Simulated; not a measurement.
**Question.** SiC (4H polytype, P6_3mc) is relaxed with plane-wave PAW r²SCAN. What lattice parameters of the conventional cell result?

**Answer.** a = 3.078 Å, c = 10.076 Å.

**Question.** Give the free coordinates with the occupied sites.

**Answer.** In one choice of origin and axes:

| atom | site | symmetry | x | y | z |
|---|---|---|---|---|---|
| Si | 2a | 3m. | 0.0000 | 0.0000 | 0.0003 |
| Si | 2b | 3m. | 0.3333 | 0.6667 | 0.2502 |
| C | 2a | 3m. | 0.0000 | 0.0000 | 0.3129 |
| C | 2b | 3m. | 0.3333 | 0.6667 | 0.0622 |

**Question.** Is it a metal or does it have a gap at this level?

**Answer.** A gap of 2.60 eV, indirect.

Measured, for comparison: gap (eV) 3.26 [temperature not stated; as given in Daiki Deguchi, Kazunori Sato, Hiori Kino et al., Japanese Journal of Applied Physics (2016), arXiv:1512.06930] against 2.60. The calculation is for a static lattice.

The cell was relaxed with r²SCAN under the symmetry of its start; phonons on a q-mesh show no instability.

Potentials: the later of the program's two PAW sets.
